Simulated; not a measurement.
In plane-wave PAW PBE, TiCu in the tetragonal phase (P4/nmm; Ti on 2c, Cu on 2c) relaxes to a = 3.125 Å, c = 5.918 Å. Against the elements it lies at -0.14 eV/atom, with no fitted shifts.

Electronic character: metallic (no gap).

Measured, for comparison: ΔH_f (eV/atom) -0.10 [room temperature; 298 K; as given in Amanda Wang, Ryan Kingsbury, Matthew McDermott et al., Scientific Reports (2021), doi:10.1038/s41598-021-94550-5] against -0.14. The calculation is for a static lattice.

The workflow started from a Materials Project entry (that database holds measured and hypothetical structures alike); the Crystallography Open Database files this formula in space group No. 129, but the cells were not matched. Its standing as an ambient phase is unchecked. Symmetry was held in the PBE relaxation; whether a distortion lowers the energy is not shown. No spin polarisation was allowed. Axis ratios of metals converge slowly with the k-mesh, so a and c are less sure than the volume. The references are the lowest solids computed at this level, not always the standard phases.

Potentials: the later of the program's two PAW sets.
